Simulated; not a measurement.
In LDA (plane waves, PAW), WS₂ in the hexagonal phase (P6_3/mmc; W on 2c, S on 4f) relaxes to a = 3.127 Å, c = 12.158 Å. W has 6 nearest neighbours from 2.39 Å (trigonal prismatic); S has 3 nearest neighbours from 2.39 Å (trigonal pyramidal). Against the elements it lies at -0.95 eV/atom, with no fitted shifts.

It is gapped at this level: 0.83 eV (indirect). The valence maximum lies at Γ and the conduction minimum on the K–Γ line, 47 % of the way from K (6 equivalent valleys). Electrons at the band edge weigh 0.42, 0.48, 0.52 mₑ (principal values). The hole mass is 0.58, 0.58, 0.81 mₑ (principal values).

The relaxed-ion elastic constants in GPa are C11 = 262, C12 = 56.2, C13 = 10.5, C33 = 51.3, C44 = 20.3. The elastic constants imply a Debye temperature near 312 K. Perturbation theory gives ε∞ = 14.1 (xx = yy), 6.78 (zz). Letting the ions move raises it to ε0 = 14.2 (xx = yy), 6.82 (zz). Born charges are W -0.67, S +0.34 e. The phonon dispersion is stable (no imaginary branch). Without the LO–TO term the highest mode at Γ lies at 441 cm⁻¹.

Measured, for comparison: gap (eV) 1.35 [bulk 2H; room temperature; as given in Carlos M. O. Bastos, Rafael Besse, Juarez L. F. Da Silva et al., Physical Review Materials (2019), arXiv:1903.08112] against 0.83 (no spin–orbit coupling); a (Å) 3.153 [room temperature; 300 K; as given in arXiv:1605.07067] against 3.127; c (Å) 12.323 [room temperature; 300 K; as given in arXiv:1605.07067] against 12.158. The calculation is for a static lattice.

Symmetry was held in the LDA relaxation. No spin polarisation was allowed. A crystal of weakly bound layers computed without a dispersion correction: the cell and the soft elastic constants depend strongly on that. The references are the lowest solids computed at this level, not always the standard phases. Scalar-relativistic: spin–orbit coupling is off unless named, which matters more the heavier the elements.

Potentials: the earlier of the program's two PAW sets. The files were generated under PBE; for other functionals the program regenerates the frozen cores, and for LDA and PBEsol the local potential too.
